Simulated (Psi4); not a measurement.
# C3H6O (oxetane) at wB97X-V/6-31G(d) (spherical functions), part 2 of 2

Psi4 1.11.

**3. The triplet**

File c3h6o.xyz:

```xyz
10
C3H6O
C     -0.599130     0.517750    -0.075190
C     -0.419380    -0.997090     0.061270
O      1.008280    -0.871970     0.109830
C      0.930030     0.555770     0.001820
H     -1.025190     0.851830    -1.020120
H     -1.121860     1.003500     0.747450
H     -0.819130    -1.441330     0.978800
H     -0.745780    -1.595590    -0.795340
H      1.348230     1.052830     0.883310
H      1.443940     0.924300    -0.891830
```

File run.py:

```python
import numpy as np
from ase.calculators.psi4 import Psi4
from ase.io import read

mol = read('c3h6o.xyz')
calc = Psi4(atoms=mol, method='wb97x-v', basis='6-31G*', memory='1600MB', num_threads=1, charge=0, multiplicity=3, label='calc', reference='uks')
calc.psi4.set_options({'puream': True, 'e_convergence': 1e-09, 'd_convergence': 1e-08, 'scf_type': 'pk', 'dft_radial_points': 99, 'dft_spherical_points': 590, 'maxiter': 100})
mol.calc = calc

print(f'energy: {mol.get_potential_energy():.6f} eV')
```

The run is started by

```console
$ python run.py
```

calc.dat:

```text
=> Loading Basis Set <=

    Name: 6-31G*
    Role: ORBITAL
    Keyword: BASIS

         ---------------------------------------------------------
                                   SCF
                              UKS Reference
                        1 Threads,   1525 MiB Core
         ---------------------------------------------------------

  ==> Geometry <==

    Molecular point group: c1
    Full point group: C1

    Geometry (in Angstrom), charge = 0, multiplicity = 3:

       Center              X                  Y                   Z               Mass
    ------------   -----------------  -----------------  -----------------  -----------------
         C           -0.842723226575     0.728428285649    -0.101257851837    12.000000000000
         C           -0.662973226575    -0.786411714351     0.035202148163    12.000000000000
         O            0.764686773425    -0.661291714351     0.083762148163    15.994914619570
         C            0.686436773425     0.766448285649    -0.024247851837    12.000000000000
         H           -1.268783226575     1.062508285649    -1.046187851837     1.007825032230
         H           -1.365453226575     1.214178285649     0.721382148163     1.007825032230
         H           -1.062723226575    -1.230651714351     0.952732148163     1.007825032230
         H           -0.989373226575    -1.384911714351    -0.821407851837     1.007825032230
         H            1.104636773425     1.263508285649     0.857242148163     1.007825032230
         H            1.200346773425     1.134978285649    -0.917897851837     1.007825032230

  Running in c1 symmetry.

  Rotational constants: A =      0.40783  B =      0.39701  C =      0.22716 [cm^-1]
  Rotational constants: A =  12226.29198  B =  11901.93889  C =   6810.07532 [MHz]
  Nuclear repulsion =  128.774432063293631

  Charge       = 0
  Multiplicity = 3
  Electrons    = 32
  Nalpha       = 17
  Nbeta        = 15

  ==> Algorithm <==

  SCF Algorithm Type is PK.
  DIIS enabled.
  MOM disabled.
  Fractional occupation disabled.
  Guess Type is SAD.
  Energy threshold   = 1.00e-09
  Density threshold  = 1.00e-08
  Integral threshold = 1.00e-12

  ==> Primary Basis <==

  Basis Set: 6-31G*
    Blend: 6-31G*
    Number of shells: 36
    Number of basis functions: 68
    Number of Cartesian functions: 72
    Spherical Harmonics?: true
    Max angular momentum: 2

  ==> DFT Potential <==

   => LibXC <=

    Version 7.1.2

   => Composite Functional: WB97X-V <=

    wB97X-V Hyb-GGA Exchange-Correlation Functional

    Deriv               =              1
    GGA                 =           TRUE
    Meta                =          FALSE

    Exchange Hybrid     =           TRUE
    MP2 Hybrid          =          FALSE

   => Exchange-Correlation Functionals <=

    1.0000   wB97X-V range-separated functional

   => Exact (HF) Exchange <=

    0.8330            HF,LR [omega = 0.3000]
    0.1670               HF

   => LibXC Density Thresholds  <==

    XC_HYB_GGA_XC_WB97X_V:  1.00E-14

   => VV10 Non-Local Parameters <=

    VV10 B              =     6.0000E+00
    VV10 C              =     1.0000E-02

   => Molecular Quadrature <=

    Radial Scheme          =       TREUTLER
    Pruning Scheme         =           NONE
    Nuclear Scheme         =       TREUTLER

    Blocking Scheme        =         OCTREE
    BS radius alpha        =              1
    Pruning alpha          =              1
    Radial Points          =             99
    Spherical Points       =            590
    Total Points           =         546010
    Total Blocks           =           3871
    Max Points             =            256
    Max Functions          =             68
    Weights Tolerance      =       1.00E-15

  ==> Integral Setup <==

  Using in-core PK algorithm.
   Calculation information:
      Number of atoms:                  10
      Number of AO shells:              36
      Number of primitives:             84
      Number of atomic orbitals:        72
      Number of basis functions:        68

      Integral cutoff                 1.00e-12
      Number of threads:                 1

  Performing in-core PK
  Using 8259093 doubles for integral storage.
  We computed 220433 shell quartets total.
  Whereas there are 222111 unique shell quartets.

  Computing range-separated integrals for PK
  We computed 220433 wK shell quartets total.
  Whereas there are 222111 wK unique shell quartets.

  ==> DiskJK: Disk-Based J/K Matrices <==

    J tasked:                  Yes
    K tasked:                  Yes
    wK tasked:                 Yes
    Omega:               3.000E-01
    Memory [MiB]:              163
    Schwarz Cutoff:          1E-12

  Cached 50.0% of DFT collocation blocks in 0.490 [GiB].

  Minimum eigenvalue in the overlap matrix is 4.7641820708E-03.
  Reciprocal condition number of the overlap matrix is 8.7731169995E-04.
    Using symmetric orthogonalization.

  ==> Pre-Iterations <==

  SCF Guess: Superposition of Atomic Densities via on-the-fly atomic UHF (no occupation information).

   -------------------------
    Irrep   Nso     Nmo
   -------------------------
     A         68      68
   -------------------------
    Total      68      68
   -------------------------

  ==> Iterations <==

                        Total Energy        Delta E     RMS |[F,P]|

   @UKS iter SAD:  -192.53926052712717   -1.92539e+02   0.00000e+00
   @UKS iter   1:  -192.65362627836930   -1.14366e-01   6.17032e-03 ADIIS/DIIS
   @UKS iter   2:  -192.71616698306636   -6.25407e-02   4.74500e-03 ADIIS/DIIS
   @UKS iter   3:  -192.76232205453823   -4.61551e-02   7.90483e-04 ADIIS/DIIS
   @UKS iter   4:  -192.76498059191223   -2.65854e-03   6.62870e-04 ADIIS/DIIS
   @UKS iter   5:  -192.76647438757246   -1.49380e-03   2.05893e-04 ADIIS/DIIS
   @UKS iter   6:  -192.76711235678545   -6.37969e-04   9.03397e-05 DIIS
   @UKS iter   7:  -192.76725355276878   -1.41196e-04   2.65858e-05 DIIS
   @UKS iter   8:  -192.76725823860573   -4.68584e-06   9.35694e-06 DIIS
   @UKS iter   9:  -192.76725900205730   -7.63452e-07   2.36003e-06 DIIS
   @UKS iter  10:  -192.76725910279899   -1.00742e-07   9.38613e-07 DIIS
   @UKS iter  11:  -192.76725912954660   -2.67476e-08   5.64792e-07 DIIS
   @UKS iter  12:  -192.76725914351780   -1.39712e-08   3.40884e-07 DIIS
   @UKS iter  13:  -192.76725914985568   -6.33787e-09   1.29943e-07 DIIS
   @UKS iter  14:  -192.76725915047584   -6.20162e-10   7.25608e-08 DIIS
   @UKS iter  15:  -192.76725915058898   -1.13147e-10   4.36885e-08 DIIS
   @UKS iter  16:  -192.76725915064438   -5.53939e-11   3.02599e-08 DIIS
   @UKS iter  17:  -192.76725915067141   -2.70290e-11   1.96985e-08 DIIS
   @UKS iter  18:  -192.76725915068965   -1.82467e-11   9.71372e-09 DIIS
  Energy and wave function converged.

  ==> Post-Iterations <==

   Electrons on quadrature grid:
      Nalpha   =   17.0000001677 ; deviation = 1.677e-07
      Nbeta    =   14.9999997808 ; deviation = -2.192e-07
      Ntotal   =   31.9999999485 ; deviation = -5.154e-08

   @Spin Contamination Metric:   5.718924558E-03
   @S^2 Expected:                2.000000000E+00
   @S^2 Observed:                2.005718925E+00
   @S   Expected:                1.000000000E+00
   @S   Observed:                1.000000000E+00

    Orbital Energies [Eh]
    ---------------------

    Alpha Occupied:

       1A    -19.331405     2A    -10.304095     3A    -10.304076
       4A    -10.258558     5A     -1.256945     6A     -0.884558
       7A     -0.836156     8A     -0.683922     9A     -0.654854
      10A     -0.634230    11A     -0.596817    12A     -0.516100
      13A     -0.512018    14A     -0.453359    15A     -0.423936
      16A     -0.417399    17A     -0.069650

    Alpha Virtual:

      18A      0.193487    19A      0.208959    20A      0.227349
      21A      0.262524    22A      0.273212    23A      0.285285
      24A      0.308693    25A      0.347023    26A      0.413287
      27A      0.608052    28A      0.622309    29A      0.624771
      30A      0.652576    31A      0.685911    32A      0.772523
      33A      0.782363    34A      0.834167    35A      0.858251
      36A      0.892782    37A      0.955682    38A      0.969097
      39A      0.994269    40A      1.016796    41A      1.025359
      42A      1.067371    43A      1.144360    44A      1.182776
      45A      1.318797    46A      1.345603    47A      1.425301
      48A      1.479562    49A      1.492658    50A      1.845122
      51A      1.874322    52A      1.884820    53A      2.037335
      54A      2.039387    55A      2.118767    56A      2.136156
      57A      2.166014    58A      2.217453    59A      2.269002
      60A      2.346236    61A      2.366642    62A      2.395488
      63A      2.536381    64A      2.707060    65A      2.717563
      66A      2.744978    67A      2.840254    68A      3.065788

    Beta Occupied:

       1A    -19.307407     2A    -10.300629     3A    -10.300616
       4A    -10.257845     5A     -1.197374     6A     -0.864495
       7A     -0.814501     8A     -0.664088     9A     -0.610116
      10A     -0.605159    11A     -0.560374    12A     -0.488014
      13A     -0.460021    14A     -0.429769    15A     -0.415321

    Beta Virtual:

      16A     -0.086477    17A      0.193613    18A      0.206463
      19A      0.218009    20A      0.234174    21A      0.278603
      22A      0.281518    23A      0.290744    24A      0.345329
      25A      0.353390    26A      0.422184    27A      0.621307
      28A      0.635827    29A      0.635950    30A      0.656914
      31A      0.712791    32A      0.782602    33A      0.787351
      34A      0.855075    35A      0.868738    36A      0.920778
      37A      0.963717    38A      0.991296    39A      1.008401
      40A      1.032920    41A      1.041646    42A      1.071521
      43A      1.158609    44A      1.199400    45A      1.333308
      46A      1.378659    47A      1.445432    48A      1.494231
      49A      1.502829    50A      1.870007    51A      1.897315
      52A      1.908688    53A      2.048281    54A      2.050968
      55A      2.135679    56A      2.143540    57A      2.174435
      58A      2.249193    59A      2.278745    60A      2.370845
      61A      2.397002    62A      2.413601    63A      2.548884
      64A      2.715588    65A      2.730558    66A      2.772291
      67A      2.863229    68A      3.083704

    Final Occupation by Irrep:
              A
    DOCC [    15 ]
    SOCC [     2 ]
    NA   [    17 ]
    NB   [    15 ]

  @UKS Final Energy:  -192.76725915068965

   => Energetics <=

    Nuclear Repulsion Energy =            128.7744320632936308
    One-Electron Energy =                -515.3050750139435650
    Two-Electron Energy =                 212.2979631591629754
    DFT Exchange-Correlation Energy =     -18.6591013805578108
    Empirical Dispersion Energy =           0.0000000000000000
    VV10 Nonlocal Energy =                  0.1245220213551359
    Total Energy =                       -192.7672591506896538

  UHF NO Occupations:
  HONO-2 :   15  A 1.9990279
  HONO-1 :   16  A 1.0000000
  HONO-0 :   17  A 1.0000000
  LUNO+0 :   18  A 0.0009721
  LUNO+1 :   19  A 0.0008893
  LUNO+2 :   20  A 0.0005996
  LUNO+3 :   21  A 0.0001774

Computation Completed

Properties will be evaluated at   0.000000,   0.000000,   0.000000 [a0]

Properties computed using the SCF density matrix

 Multipole Moments:

 ------------------------------------------------------------------------------------
     Multipole            Electronic (a.u.)      Nuclear  (a.u.)        Total (a.u.)
 ------------------------------------------------------------------------------------

 L = 1.  Multiply by 2.5417464519 to convert [e a0] to [Debye]
 Dipole X            :          2.0646928           -2.2287680           -0.1640752
 Dipole Y            :         -1.7855896            1.9276437            0.1420542
 Dipole Z            :          0.2246303           -0.2378433           -0.0132130
 Magnitude           :                                                    0.2174273

 ------------------------------------------------------------------------------------

	total time  =        426 seconds =       7.10 minutes
```

On the terminal:

```text
energy: -5245.464302 eV
```

Wall time 7.1 min (1 thread of Intel Xeon Platinum 8259CL at 2.50GHz (Skylake/Cascade Lake), shared host); peak memory 0.84 GiB.

**4. Results**

The summary covers parts 1 to 2.

Level: wB97X-V/6-31G* (spherical functions).

| quantity | value |
| --- | --- |
| singlet: total energy | -193.04494 Eh |
| singlet: dipole moment | 2.01 D |
| singlet: HOMO energy | -9.32 eV |
| singlet: LUMO energy | 5.05 eV |
| singlet: HOMO–LUMO gap | 14.37 eV |
| triplet: total energy | -192.76726 Eh |
| triplet: dipole moment | 0.55 D |
| triplet: HOMO energy (highest over α and β) | -1.90 eV |
| triplet: ⟨S²⟩ | 2.006 |
| vertical energy of the triplet above the singlet | 7.556 eV |

In words: At this shape the triplet lies 7.56 eV (174 kcal/mol) above the singlet. At wB97X-V/6-31G*: The measured dipole moment is 1.94 D (NIST CCCBDB); the computed value is 0.07 D (3 %) too high.
